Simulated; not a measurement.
# C6H12: a spread of methods and bases, part 2 of 2

Gaussian basis; the settings change from run to run. The steps go on from the part before.

### Step 9. PBE-QIDH/pcseg-2

Input file in.yaml:

```yaml
crystal:
  periodic: [false, false, false]
  atoms:
    - {symbol: C, position_ang: [2.337071, 0.408775, 1.036561]}
    - {symbol: C, position_ang: [1.082714, 0.795745, 0.330296]}
    - {symbol: C, position_ang: [0.167872, 0.001048, -0.227133]}
    - {symbol: C, position_ang: [0.248329, -1.493677, -0.251161]}
    - {symbol: C, position_ang: [-1.045627, 0.592583, -0.888679]}
    - {symbol: C, position_ang: [-2.360701, 0.220533, -0.211164]}
    - {symbol: H, position_ang: [3.210960, 0.858684, 0.553881]}
    - {symbol: H, position_ang: [2.493837, -0.669113, 1.072536]}
    - {symbol: H, position_ang: [2.329681, 0.776492, 2.068111]}
    - {symbol: H, position_ang: [0.902520, 1.868217, 0.271037]}
    - {symbol: H, position_ang: [0.104243, -1.866165, -1.270997]}
    - {symbol: H, position_ang: [-0.542018, -1.942194, 0.358894]}
    - {symbol: H, position_ang: [1.201161, -1.874281, 0.113239]}
    - {symbol: H, position_ang: [-1.080899, 0.259359, -1.934272]}
    - {symbol: H, position_ang: [-0.944640, 1.681216, -0.911352]}
    - {symbol: H, position_ang: [-3.204672, 0.701519, -0.711014]}
    - {symbol: H, position_ang: [-2.361339, 0.538175, 0.834612]}
    - {symbol: H, position_ang: [-2.538493, -0.856923, -0.233397]}
basis:
  gaussian: {orbitals: pcseg-2}
hamiltonian: {xc: {name: PBE-QIDH}}
```

Started as:

```sh
$ dft run in.yaml --threads 2 --pin off --events-out ev --progress --plain --max-ram 22528MiB --backend cuda --devices 0, --max-vram 18GiB
```

Standard output, shortened:

```text
Functional definition: PBE-QIDH
  name "PBE-QIDH"
  cite "Brémond, Sancho-García, Pérez-Jiménez & Adamo, J. Chem. Phys. 141, 031101 (2014) doi:10.1063/1.4890314"
  cite "Perdew, Burke & Ernzerhof, Phys. Rev. Lett. 77, 3865 (1996) doi:10.1103/PhysRevLett.77.3865"
[...]
2010 factors; integrals over basis functions are off by at most 1.1e-3 eV
[...]
mean field -6400.43384390 eV, -235.2116053933 hartree, gradient 5.4e-6 eV, S^2 0.000000; 0 other end points of the search recorded, 0 dependent functions left out
6 core orbitals not correlated: weight in the atoms' cores, before any rotation towards them, 1.000 or more for the frozen orbitals, at most 0.000 for the correlated occupied ones
reference -6400.43386341 eV, -235.2116061104 hartree; 18, 18 occupied and 324, 324 virtual orbitals, 2010 factors
second order -31.41395210 eV of doubles, -0.00000000 eV of singles
Total energy: -6410.90518078 eV, -235.5964199259 hartree
```

Run time: 2.9 s. Hardware: 1 × H100 (card shared with other runs) with 2 threads of AMD EPYC 7R13, shared host; peak host memory 1.6 GiB.

### Step 10. wB97X/pcseg-2

Options: atoms shaken by 0.08 Å, a point charge of 1.00 e beside it.

Input file in.yaml:

```yaml
crystal:
  periodic: [false, false, false]
  atoms:
    - {symbol: C, position_ang: [2.414916, 0.430718, 1.029119]}
    - {symbol: C, position_ang: [1.068314, 0.915589, 0.439125]}
    - {symbol: C, position_ang: [0.080797, -0.009632, -0.161884]}
    - {symbol: C, position_ang: [0.188881, -1.425147, -0.120217]}
    - {symbol: C, position_ang: [-0.994058, 0.610584, -0.886281]}
    - {symbol: C, position_ang: [-2.365572, 0.188782, -0.453745]}
    - {symbol: H, position_ang: [3.213998, 0.872664, 0.549241]}
    - {symbol: H, position_ang: [2.335221, -0.746981, 1.029923]}
    - {symbol: H, position_ang: [2.522124, 0.604449, 2.208655]}
    - {symbol: H, position_ang: [0.938397, 1.868276, 0.339619]}
    - {symbol: H, position_ang: [-0.016340, -1.776842, -1.150769]}
    - {symbol: H, position_ang: [-0.489512, -1.929459, 0.311396]}
    - {symbol: H, position_ang: [1.203476, -1.965622, 0.014683]}
    - {symbol: H, position_ang: [-1.066398, 0.272785, -2.015614]}
    - {symbol: H, position_ang: [-0.914582, 1.518158, -0.935731]}
    - {symbol: H, position_ang: [-3.303507, 0.722859, -0.550033]}
    - {symbol: H, position_ang: [-2.402792, 0.428440, 1.005021]}
    - {symbol: H, position_ang: [-2.531461, -0.943736, -0.327923]}
basis:
  gaussian: {orbitals: pcseg-2, point_charges: [{charge: 1.00, position_ang: [8.135, -0.669, 0.348]}]}
hamiltonian: {xc: {name: wB97X}}
output: {forces: true}
```

The command is unchanged.

Standard output, shortened:

```text
Functional definition: wB97X
  name "wB97X"
  cite "Chai & Head-Gordon, J. Chem. Phys. 128, 084106 (2008) doi:10.1063/1.2834918"
  cite "Becke, J. Chem. Phys. 107, 8554 (1997) doi:10.1063/1.475007"
[...]
  # The coefficients of nought are those of the uniform gas.
[...]
      + exact_x_lr(omega)
[...]
      + integral(e_c_pw_opposite_spin*poly(b97_u_opposite, 1, cos1, cos2, cos3, cos4))
1584 factors; their error is unknown
486 factors; integrals over basis functions are off by at most 7.7e-6 eV
[...]
mean field -6413.59586855 eV, -235.6953008779 hartree, gradient 2.1e-5 eV, S^2 0.000000; 0 other end points of the search recorded, 0 dependent functions left out
[...]
reference -6413.59581747 eV, -235.6952990006 hartree; 24, 24 occupied and 324, 324 virtual orbitals, 1584 factors
Total energy: -6413.59581747 eV, -235.6952990006 hartree
[...]
Atom 8 at     2.522124     0.604449     2.208655 Å, force    -0.315301     0.146154    -2.522343 eV/Å
Atom 9 at     0.938397     1.868276     0.339619 Å, force    -0.950776     5.687337    -0.660120 eV/Å
Atom 10 at    -0.016340    -1.776842    -1.150769 Å, force     0.055300     0.245283    -0.104812 eV/Å
Atom 11 at    -0.489512    -1.929459     0.311396 Å, force    -5.035577    -3.362961     4.174863 eV/Å
Atom 12 at     1.203476    -1.965622     0.014683 Å, force    -1.503217     1.412396     0.446843 eV/Å
Atom 13 at    -1.066398     0.272785    -2.015614 Å, force     0.977294     0.407851     1.721466 eV/Å
Atom 14 at    -0.914582     1.518158    -0.935731 Å, force     0.869936    10.088981    -0.212223 eV/Å
Atom 15 at    -3.303507     0.722859    -0.550033 Å, force     0.268485     0.169158    -1.289864 eV/Å
Atom 16 at    -2.402792     0.428440     1.005021 Å, force     0.336294    -0.649553    -3.924085 eV/Å
Atom 17 at    -2.531461    -0.943736    -0.327923 Å, force     0.184322     1.796951    -0.894776 eV/Å
Dipole moment:    -0.234733    -0.068963    -0.188879 e Å
```

Wall time 4 s (1 × H100 (card shared with other runs) with 2 threads of AMD EPYC 7R13, shared host); peak host memory 0.97 GiB.

Largest force 10.656 eV/Å, dipole 1.48 D.

### Step 11. All runs side by side

```csv
level,charge,multiplicity,geometry,functions,energy (eV),time
wB97X/cc-pVTZ,0,1,scaled,348,-6417.509,18 s
LC-wPBE/aug-cc-pVTZ,0,1,shaken,552,-6382.678,5.5 s
revPBE/6-31++G**,0,1,relaxed,186,-6416.262,4.5 s
r2SCAN/def2-SVPD,1,2,shaken,216,-6398.032,17 s
B3LYP/STO-3G,0,1,relaxed,42,-6340.919,3.3 s
wPBEh/6-31G*,0,1,relaxed,114,-6410.288,2.9 s
HSE06/def2-SVP,0,1,shaken,144,-6403.836,15 s
PBE-QIDH/pcseg-2,0,1,relaxed,348,-6410.905,2.9 s
wB97X/pcseg-2,0,1,"shaken, point charge",348,-6413.596,4 s
```

### Step 12. Results

The summary covers parts 1 to 2.

```
                                         quantity                    value
                                             runs                        9
                                         quickest  PBE-QIDH/pcseg-2, 2.9 s
                                          slowest      wB97X/cc-pVTZ, 18 s
spread of total energies, same state and geometry                  75.3 eV
```

**Reading.** Run time spans a factor of 6, from PBE-QIDH/pcseg-2 to wB97X/cc-pVTZ. The jobs differ in tasks and options as well as level. Total energies at one charge and spin differ by 75 eV between levels, so only differences within one level mean anything.
